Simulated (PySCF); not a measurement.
# [SiH3]− (SMILES [SiH3-]): levels of theory compared

We compute a comparison of 6 runs (B3LYP/6-31G, wB97X-V/6-31G, CCSDT(Q)/6-31G, CCSDTQ/6-31G, NEVPT2(8,7)/6-31G, QCISD(T)/6-31G) of [SiH3]−. Input form: a Python script.

Program for the calculation: PySCF 2.14.0.

6 further runs of the same task are left out: 1 that didn't finish, 5 set aside as unsound or not needed.

### 1 The system as given

The species is [SiH3]− (4 atoms), meant as a singlet with charge -1. SMILES: `[SiH3-]`. The Si1–H3 distance was set to 4.328 Å, away from the relaxed value. At this shape a bond of the SMILES string is far longer than usual.

Bond lengths: Si1–H2 1.546 Å, Si1–H4 1.546 Å. Angles: H2–Si1–H4 94.1°.

### 2 A single-point energy at B3LYP/6-31G (run 1)

Input file input.py:

```python
from pyscf import gto, dft

mol = gto.Mole()
mol.atom = 'Si 2.048477 2.168725 -1.034768; H 1.935377 2.841725 0.352032; H -0.298500 -1.283700 0.106800; H 0.840977 2.931625 -1.625668'
mol.basis = '6-31g'
mol.max_memory = 1860
mol.verbose = 3
mol.charge = -1
mol.build()

ks = dft.RKS(mol)
ks.xc = 'b3lyp'
ks.grids.level = 5
ks.conv_tol = 1e-10
ks.kernel()
if not ks.converged:
    ks = ks.newton().run(ks.mo_coeff, ks.mo_occ)

e_final = ks.e_tot
print('E = %.10f Eh' % e_final)
```

Started as:

```
$ OMP_NUM_THREADS=1 python input.py
```

What it wrote:

```text
converged SCF energy = -291.128170339971
E = -291.1281703400 Eh
```

Wall time 3.9 s (1 thread of Intel Xeon Platinum 8259CL at 2.50GHz (Skylake/Cascade Lake), shared host); peak memory 0.18 GiB.

### 3 The energy at wB97X-V/6-31G (run 2)

Input file input.py:

```python
from pyscf import gto, dft

mol = gto.Mole()
mol.atom = '''
Si     2.048477     2.168725    -1.034768
H      1.935377     2.841725     0.352032
H     -0.298500    -1.283700     0.106800
H      0.840977     2.931625    -1.625668
'''
mol.charge = -1
mol.verbose = 4
mol.basis = '6-31g'
mol.max_memory = 1860
mol.build()

mf = dft.RKS(mol)
mf.xc = 'wb97x-v'
mf.grids.level = 5
mf.conv_tol = 1e-10
mf.nlcgrids.level = 1
mf.kernel()
if not mf.converged:
    mf = mf.newton().run(mf.mo_coeff, mf.mo_occ)

energy = mf.e_tot
print('Final energy', energy)
```

Started as:

```
$ OMP_NUM_THREADS=1 python input.py
```

What it wrote:

```text
PySCF version 2.14.0

[INPUT] num. atoms = 4
[INPUT] num. electrons = 18
[INPUT] charge = -1
[INPUT] spin (= nelec alpha-beta = 2S) = 0
[INPUT] symmetry False subgroup None
[INPUT] Mole.unit = angstrom
[INPUT] Symbol           X                Y                Z      unit          X                Y                Z       unit  Magmom
[INPUT]  1 Si     2.048477000000   2.168725000000  -1.034768000000 AA    3.871060502471   4.098296289497  -1.955428122464 Bohr   0.0
[INPUT]  2 H      1.935377000000   2.841725000000   0.352032000000 AA    3.657332477782   5.370081971330   0.665244067083 Bohr   0.0
[INPUT]  3 H     -0.298500000000  -1.283700000000   0.106800000000 AA   -0.564083248183  -2.425841426104   0.201822750104 Bohr   0.0
[INPUT]  4 H      0.840977000000   2.931625000000  -1.625668000000 AA    1.589216207058   5.539968349928  -3.072067289469 Bohr   0.0

nuclear repulsion = 11.7571467489652
number of shells = 13
number of NR pGTOs = 58
number of NR cGTOs = 19
basis = 6-31g
ecp = {}

******** <class 'pyscf.dft.rks.RKS'> ********
method = RKS
initial guess = minao
damping factor = 0
level_shift factor = 0
DIIS = <class 'pyscf.scf.diis.CDIIS'>
diis_start_cycle = 1
diis_space = 8
diis_damp = 0
SCF conv_tol = 1e-10
SCF conv_tol_grad = None
SCF max_cycles = 50
direct_scf = True
direct_scf_tol = 1e-13
XC library pyscf.dft.libxc version 7.0.0
    S. Lehtola, C. Steigemann, M. J.T. Oliveira, and M. A.L. Marques.,  SoftwareX 7, 1–5 (2018)
XC functionals = wb97x-v
    N. Mardirossian and M. Head-Gordon.,  Phys. Chem. Chem. Phys. 16, 9904-9924 (2014)
radial grids:
    Treutler-Ahlrichs [JCP 102, 346 (1995); DOI:10.1063/1.469408] (M4) radial grids

becke partition: Becke, JCP 88, 2547 (1988); DOI:10.1063/1.454033
pruning grids: <function nwchem_prune>
grids dens level: 5
symmetrized grids: False
atomic radii adjust function: <function treutler_atomic_radii_adjust>
** Following is NLC and NLC Grids **
NLC functional = wb97x-v
radial grids:
    Treutler-Ahlrichs [JCP 102, 346 (1995); DOI:10.1063/1.469408] (M4) radial grids

becke partition: Becke, JCP 88, 2547 (1988); DOI:10.1063/1.454033
pruning grids: <function nwchem_prune>
grids dens level: 1
symmetrized grids: False
atomic radii adjust function: <function treutler_atomic_radii_adjust>
small_rho_cutoff = 0
Set gradient conv threshold to 1e-05
Initial guess from minao.
tot grids = 114176
tot grids = 13832
init E= -290.598962233914
  HOMO = -0.198475230270912  LUMO = -0.103201654991689  gap/eV = 2.59253
cycle= 1 E= -290.9597810244  delta_E= -0.361  |g|= 0.27  |ddm|= 1.54
  HOMO = 0.0647441426235358  LUMO = 0.124169968272192  gap/eV = 1.61706
cycle= 2 E= -290.706365113833  delta_E= 0.253  |g|= 0.513  |ddm|= 1.63
  HOMO = 0.00623231994695272  LUMO = 0.119059239959214  gap/eV = 3.07018
cycle= 3 E= -291.011340952329  delta_E= -0.305  |g|= 0.0809  |ddm|= 1.43
  HOMO = -0.0293418642858558  LUMO = 0.118824124731985  gap/eV = 4.03180
cycle= 4 E= -291.018539732726  delta_E= -0.0072  |g|= 0.0207  |ddm|= 0.198
  HOMO = -0.0308343517007987  LUMO = 0.125377902813101  gap/eV = 4.25075
cycle= 5 E= -291.019159899752  delta_E= -0.00062  |g|= 0.00452  |ddm|= 0.0926
  HOMO = -0.0324769137733343  LUMO = 0.125174416690686  gap/eV = 4.28991
cycle= 6 E= -291.019190195405  delta_E= -3.03e-05  |g|= 0.00278  |ddm|= 0.0211
  HOMO = -0.0330721201162141  LUMO = 0.124809249087136  gap/eV = 4.29617
cycle= 7 E= -291.019204726385  delta_E= -1.45e-05  |g|= 0.000707  |ddm|= 0.0152
  HOMO = -0.0330762789161929  LUMO = 0.12484561974356  gap/eV = 4.29727
cycle= 8 E= -291.019205502896  delta_E= -7.77e-07  |g|= 0.000259  |ddm|= 0.00297
  HOMO = -0.033020526665793  LUMO = 0.124851700614781  gap/eV = 4.29592
cycle= 9 E= -291.019205563322  delta_E= -6.04e-08  |g|= 1.82e-05  |ddm|= 0.000727
  HOMO = -0.0330159355860569  LUMO = 0.124853778181207  gap/eV = 4.29585
cycle= 10 E= -291.01920556368  delta_E= -3.59e-10  |g|= 4.85e-06  |ddm|= 8.82e-05
  HOMO = -0.0330157619267879  LUMO = 0.124853471117363  gap/eV = 4.29584
cycle= 11 E= -291.019205563709  delta_E= -2.9e-11  |g|= 3.14e-07  |ddm|= 2.1e-05
  HOMO = -0.0330157429897251  LUMO = 0.124853474299719  gap/eV = 4.29584
Extra cycle  E= -291.019205563709  delta_E=    0  |g|= 1.12e-07  |ddm|= 1.17e-06
converged SCF energy = -291.019205563709
Final energy -291.019205563709
```

It took 17 s on 1 thread of Intel Xeon Platinum 8259CL at 2.50GHz (Skylake/Cascade Lake), shared host; peak memory 0.18 GiB.

Runs 3 to 5 aren't shown in full; the table further down has their settings and results.

### 4 The energy at QCISD(T)/6-31G (run 6)

Input file input.py:

```python
from pyscf import gto, scf, cc

mol = gto.Mole()
mol.atom = '''
Si     3.871061     4.098296    -1.955428
H      3.657332     5.370082     0.665244
H     -0.564083    -2.425841     0.201823
H      1.589216     5.539968    -3.072067
'''
mol.verbose = 3
mol.unit = 'bohr'
mol.basis = '6-31g'
mol.max_memory = 1860
mol.charge = -1
mol.build()

calc0 = scf.RHF(mol)
calc0.conv_tol = 1e-10
calc0.kernel()
if not calc0.converged:
    calc0 = calc0.newton().run(calc0.mo_coeff, calc0.mo_occ)

mycc = cc.QCISD(calc0, frozen=5)
mycc.kernel()
e_t = mycc.qcisd_t()
e_final = mycc.e_tot + e_t
print('Final energy', e_final)
```

Started as:

```
$ OMP_NUM_THREADS=1 python input.py
```

What it wrote:

```text
converged SCF energy = -290.424757283925
E(QCISD) = -290.5496987852662  E_corr = -0.1249415013410742
QCISD(T) correction = -0.00617032672382482
Final energy -290.55586911199003
```

Wall time 0.82 s (1 thread of Intel Xeon Platinum 8259CL at 2.50GHz (Skylake/Cascade Lake), shared host); peak memory 0.1 GiB.

### 5 All runs side by side

```
run              level  nlc grid  integration grid  energy (Eh)  HOMO energy (eV)  LUMO energy (eV)  HOMO–LUMO gap (eV)  wall time
  1        B3LYP/6-31G         –                 5  -291.128170              0.53              1.79                1.26      3.9 s
  2      wB97X-V/6-31G         1                 5  -291.019206             -0.90              3.40                4.30       17 s
  3     CCSDT(Q)/6-31G         –                 –  -290.551844             -0.48              4.16                4.63      1.6 s
  4       CCSDTQ/6-31G         –                 –  -290.551977             -0.48              4.16                4.63    2.8 min
  5  NEVPT2(8,7)/6-31G         –                 –  -290.545633             -0.48              4.16                4.63      1.9 s
  6     QCISD(T)/6-31G         –                 –  -290.555869             -0.48              4.16                4.63     0.82 s
```

### 6 Results

```
                                                    quantity          value
                                         run 6: total energy  -290.55587 Eh
                  run 6: HOMO energy (Hartree–Fock orbitals)       -0.48 eV
                  run 6: LUMO energy (Hartree–Fock orbitals)        4.16 eV
run 6: HOMO–LUMO gap (to an unbound level, set by the basis)        4.63 eV
          run 6: correlation energy (5 core orbitals frozen)     -131.1 mEh
                                       run 6: (T) correction      -6.17 mEh
                                        run 6: T1 diagnostic          0.236
```

**Reading.** Totals of different functionals can't be ranked against each other. In run 1 the HOMO lies above zero, so the outermost electron may be held by the basis alone. In run 6 the T1 diagnostic is large, so a single reference may not serve. All runs together took 3.2 min, the longest 2.8 min.
